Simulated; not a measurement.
According to PBE (plane waves, PAW), V$_{3}$Si in the A15 (Cr3Si type) structure (Pm-3n) relaxes to a = 4.701 Å. Its formation energy from the elements is -0.46 eV/atom, with no fitted shifts.

Electronic character: metallic (no gap). The magnetic state found is ferromagnetic. The net moment is 0.14 μB per atom.

An equation-of-state fit gives a bulk modulus of 191 GPa. The relaxed-ion elastic constants in GPa are C11 = 302, C12 = 138, C44 = 77.6. The elastic constants imply a Debye temperature near 525 K. Bader charges are Si -1.33, V +0.44 e.

Measured, for comparison: a (Å) 4.724 [temperature not stated; as given in arXiv:2309.11055] against 4.701; B₀ (GPa) 171 [room temperature; 300 K; as given in Z. W. Lu, Barry M. Klein, Physical Review Letters (1997), arXiv:cond-mat/9704251] against 191; K_Hill (GPa) 171 [room temperature; 300 K; as given in Z. W. Lu, Barry M. Klein, Physical Review Letters (1997), arXiv:cond-mat/9704251] against 193. The calculation is for a static lattice.

Symmetry was held in the PBE relaxation. The final state is ferromagnetic, the only order run, not a proven ground state. As this level gives no gap, shear constants depend on the k-mesh and smearing (Fermi–Dirac, 0.1 eV here). The references are the lowest solids computed at this level, not always the standard phases.

Potentials: the later of the program's two PAW sets.
